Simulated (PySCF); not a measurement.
PySCF input (M06-2X/def2-TZVPD):

```python
from pyscf import gto, scf, dft

mol = gto.M(
    atom='''
    O    -0.12772971   -0.12310551    1.32424015
    C    -0.00559836   -0.01303083    0.05921981
    C     0.07681222    1.30130937   -0.59224654
    C     0.05130217   -1.27018044   -0.69032725
    H    -0.25717763    2.12014548    0.04404421
    H     0.28337974   -2.11713039   -0.04931489
    H    -0.47151742    1.29428595   -1.53586417
    H     1.13164237    1.46417555   -0.85506132
    H     0.74230290   -1.18907807   -1.53062019
    H    -0.94637008   -1.42304853   -1.12830401
    H    -0.19551848    0.72690564    1.80132319
    ''',
    basis='def2-tzvpd',
    charge=1,
    spin=0,
    verbose=4,
)

mf = dft.RKS(mol, xc='m062x').density_fit(auxbasis='def2-universal-jkfit')
mf.grids.level = 4
mf.conv_tol = 1e-9
mf.max_cycle = 100
mf.max_memory = 1500
mf.kernel()
if not mf.converged:
    mf = mf.newton()
    mf.kernel(mf.make_rdm1())
mf.analyze()
```

Output:

```
PySCF version 2.14.0

[INPUT] verbose = 4
[INPUT] num. atoms = 11
[INPUT] num. electrons = 32
[INPUT] charge = 1
[INPUT] spin (= nelec alpha-beta = 2S) = 0
[INPUT] symmetry False subgroup None
[INPUT] Mole.unit = angstrom
[INPUT] Symbol           X                Y                Z      unit          X                Y                Z       unit  Magmom
[INPUT]  1 O     -0.127729710000  -0.123105510000   1.324240150000 AA   -0.241374169870  -0.232635698325   2.502451206653 Bohr   0.0
[INPUT]  2 C     -0.005598360000  -0.013030830000   0.059219810000 AA   -0.010579367147  -0.024624699876   0.111909222049 Bohr   0.0
[INPUT]  3 C      0.076812220000   1.301309370000  -0.592246540000 AA    0.145154058820   2.459118312630  -1.119183758821 Bohr   0.0
[INPUT]  4 C      0.051302170000  -1.270180440000  -0.690327250000 AA    0.096947050896  -2.400293160380  -1.304529438824 Bohr   0.0
[INPUT]  5 H     -0.257177630000   2.120145480000   0.044044210000 AA   -0.485995286065   4.006494301435   0.083231494273 Bohr   0.0
[INPUT]  6 H      0.283379740000  -2.117130390000  -0.049314890000 AA    0.535510097850  -4.000796607094  -0.093191635963 Bohr   0.0
[INPUT]  7 H     -0.471517420000   1.294285950000  -1.535864170000 AA   -0.891038786762   2.445845972373  -2.902362645832 Bohr   0.0
[INPUT]  8 H      1.131642370000   1.464175550000  -0.855061320000 AA    2.138494150254   2.766890787784  -1.615831714509 Bohr   0.0
[INPUT]  9 H      0.742302900000  -1.189078070000  -1.530620190000 AA    1.402749182470  -2.247031893026  -2.892452959830 Bohr   0.0
[INPUT] 10 H     -0.946370080000  -1.423048530000  -1.128304010000 AA   -1.788380263683  -2.689171983665  -2.132185564149 Bohr   0.0
[INPUT] 11 H     -0.195518480000   0.726905640000   1.801323190000 AA   -0.369476379491   1.373652578002   3.404007490928 Bohr   0.0

nuclear repulsion = 128.927415564793
number of shells = 88
number of NR pGTOs = 288
number of NR cGTOs = 214
basis = def2-tzvpd
ecp = {}

******** <class 'pyscf.df.df_jk.DFRKS'> ********
method = DFRKS
initial guess = minao
damping factor = 0
level_shift factor = 0
DIIS = <class 'pyscf.scf.diis.CDIIS'>
diis_start_cycle = 1
diis_space = 8
diis_damp = 0
SCF conv_tol = 1e-09
SCF conv_tol_grad = None
SCF max_cycles = 100
direct_scf = False
XC library pyscf.dft.libxc version 7.1.2
    S. Lehtola, C. Steigemann, M. J. T. Oliveira, and M. A. L. Marques,  SoftwareX 7, 1–5 (2018)
XC functionals = m062x
    Y. Zhao and D. G. Truhlar,  Theor. Chem. Acc. 120, 215 (2008)
    Y. Zhao and D. G. Truhlar,  Theor. Chem. Acc. 120, 215 (2008)
radial grids:
    Treutler-Ahlrichs [JCP 102, 346 (1995); DOI:10.1063/1.469408] (M4) radial grids

becke partition: Becke, JCP 88, 2547 (1988); DOI:10.1063/1.454033
pruning grids: <function nwchem_prune>
grids dens level: 4
symmetrized grids: False
atomic radii adjust function: <function treutler_atomic_radii_adjust>
small_rho_cutoff = 0
Set gradient conv threshold to 3.16228e-05
Initial guess from minao.
tot grids = 224040
******** <class 'pyscf.df.df.DF'> ********
[...]
cycle= 10 E= -193.460934014598  delta_E= -2.24e-10  |g|= 7.63e-06  |ddm|= 7.06e-05
  HOMO = -0.660037969777565  LUMO = -0.251695318105927  gap/eV = 11.11157
Extra cycle  E= -193.460934014606  delta_E= -7.67e-12  |g|= 6.83e-06  |ddm|= 2.85e-05
converged SCF energy = -193.460934014606
**** SCF Summaries ****
Total Energy =                        -193.460934014605556
Nuclear Repulsion Energy =             128.927415564793279
One-electron Energy =                 -508.402685270034851
Two-electron Energy =                  186.014335690636017
Two-electron Coulomb Energy =          213.123230155344373
DFT Exchange-Correlation Energy =      -27.108894464708349
HOMO-LUMO gap [eV] =                    11.111569523067345
**** MO energy ****
MO #1   energy= -19.9480035913001  occ= 2
MO #2   energy= -10.9181756861903  occ= 2
MO #3   energy= -10.7646927049645  occ= 2
MO #4   energy= -10.7521430430276  occ= 2
MO #5   energy= -1.4924323802979   occ= 2
MO #6   energy= -1.13248910008826  occ= 2
MO #7   energy= -1.04342705275404  occ= 2
MO #8   energy= -0.957138548574179 occ= 2
MO #9   energy= -0.828695044377238 occ= 2
MO #10  energy= -0.788812102614468 occ= 2
MO #11  energy= -0.786699077909045 occ= 2
MO #12  energy= -0.695696568525378 occ= 2
MO #13  energy= -0.685467506692096 occ= 2
MO #14  energy= -0.676676291595734 occ= 2
MO #15  energy= -0.673566176231978 occ= 2
MO #16  energy= -0.660037969777565 occ= 2
MO #17  energy= -0.251695318105927 occ= 0
MO #18  energy= -0.162633239061911 occ= 0
MO #19  energy= -0.121396221932844 occ= 0
MO #20  energy= -0.100691265788285 occ= 0
MO #21  energy= -0.0941361265511118 occ= 0
MO #22  energy= -0.0878140165341339 occ= 0
MO #23  energy= -0.0719332881209729 occ= 0
MO #24  energy= -0.0677459979644295 occ= 0
MO #25  energy= -0.0610511742412945 occ= 0
MO #26  energy= -0.0516356077374377 occ= 0
MO #27  energy= -0.0299433623585789 occ= 0
MO #28  energy= -0.0196071509360777 occ= 0
MO #29  energy= -0.0164652407287334 occ= 0
MO #30  energy= -0.00522888185615989 occ= 0
MO #31  energy= 0.0110896542220681 occ= 0
MO #32  energy= 0.0179322636255739 occ= 0
MO #33  energy= 0.0258881952449033 occ= 0
MO #34  energy= 0.0424836256688079 occ= 0
MO #35  energy= 0.0562593527549936 occ= 0
MO #36  energy= 0.0619876135857994 occ= 0
MO #37  energy= 0.0658555609735288 occ= 0
MO #38  energy= 0.0905192014505804 occ= 0
MO #39  energy= 0.0985051975953683 occ= 0
MO #40  energy= 0.105493207282609  occ= 0
MO #41  energy= 0.108344130268893  occ= 0
MO #42  energy= 0.112524763250791  occ= 0
MO #43  energy= 0.118691529535099  occ= 0
MO #44  energy= 0.123551664122208  occ= 0
MO #45  energy= 0.130200453313762  occ= 0
MO #46  energy= 0.135051306380322  occ= 0
MO #47  energy= 0.14082169771376   occ= 0
MO #48  energy= 0.148464854178561  occ= 0
MO #49  energy= 0.160600588757056  occ= 0
MO #50  energy= 0.161908012627703  occ= 0
MO #51  energy= 0.178293879049876  occ= 0
MO #52  energy= 0.180189017941308  occ= 0
MO #53  energy= 0.186293044082944  occ= 0
MO #54  energy= 0.193074095512873  occ= 0
MO #55  energy= 0.203685905661282  occ= 0
MO #56  energy= 0.219053884468405  occ= 0
MO #57  energy= 0.228405991887282  occ= 0
MO #58  energy= 0.236391400525219  occ= 0
MO #59  energy= 0.246841836996788  occ= 0
MO #60  energy= 0.250557001688243  occ= 0
MO #61  energy= 0.255709450539974  occ= 0
MO #62  energy= 0.265014126274002  occ= 0
MO #63  energy= 0.271589660612666  occ= 0
MO #64  energy= 0.279233396801553  occ= 0
MO #65  energy= 0.298165369898307  occ= 0
MO #66  energy= 0.303271833944066  occ= 0
MO #67  energy= 0.31093383329618   occ= 0
MO #68  energy= 0.312448686721588  occ= 0
MO #69  energy= 0.336580470150497  occ= 0
MO #70  energy= 0.356029622314522  occ= 0
MO #71  energy= 0.362824354480852  occ= 0
MO #72  energy= 0.375673172286952  occ= 0
MO #73  energy= 0.390822309070175  occ= 0
MO #74  energy= 0.401701265516044  occ= 0
MO #75  energy= 0.406261074807929  occ= 0
MO #76  energy= 0.429508508990088  occ= 0
MO #77  energy= 0.430801070435234  occ= 0
MO #78  energy= 0.464494800401247  occ= 0
MO #79  energy= 0.466446570851855  occ= 0
MO #80  energy= 0.483837476583796  occ= 0
MO #81  energy= 0.500544977994687  occ= 0
MO #82  energy= 0.521758790904246  occ= 0
MO #83  energy= 0.536591137145973  occ= 0
MO #84  energy= 0.548729674773149  occ= 0
MO #85  energy= 0.550671918161885  occ= 0
MO #86  energy= 0.553039197980887  occ= 0
MO #87  energy= 0.564633132068936  occ= 0
MO #88  energy= 0.576522675362129  occ= 0
MO #89  energy= 0.580814560922218  occ= 0
MO #90  energy= 0.592017636646767  occ= 0
MO #91  energy= 0.611825728325027  occ= 0
MO #92  energy= 0.643117812409198  occ= 0
MO #93  energy= 0.662015224258441  occ= 0
MO #94  energy= 0.686164714512305  occ= 0
MO #95  energy= 0.709435928914299  occ= 0
MO #96  energy= 0.740711535348043  occ= 0
MO #97  energy= 0.750787050913445  occ= 0
MO #98  energy= 0.773033939716239  occ= 0
MO #99  energy= 0.803760753545923  occ= 0
MO #100 energy= 0.878520751259019  occ= 0
MO #101 energy= 0.885831839860712  occ= 0
MO #102 energy= 0.916954719665796  occ= 0
MO #103 energy= 0.939067160714789  occ= 0
MO #104 energy= 0.989936132318224  occ= 0
MO #105 energy= 1.02424220670911   occ= 0
MO #106 energy= 1.0371407649947    occ= 0
MO #107 energy= 1.04917407492775   occ= 0
```
